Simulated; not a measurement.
Task: Pt (fcc (Cu type), Fm-3m) is relaxed with DFT-LDA with PAW potentials. What lattice parameters of the conventional cell result?

Result: a = 3.894 Å.

Measured, for comparison: a (Å) 3.913 [static lattice; 0 K; as given in Daniel Mejia-Rodriguez, S. B. Trickey, Physical review. B. (2018), arXiv:1807.09216] against 3.894. The calculation is for a static lattice.

The LDA relaxation kept the symmetry of its start. No spin polarisation was allowed. Scalar-relativistic: spin–orbit coupling is off unless named, which matters more the heavier the elements.

Potentials: the earlier of the program's two PAW sets. The files were generated under PBE; for other functionals the program regenerates the frozen cores, and for LDA and PBEsol the local potential too.
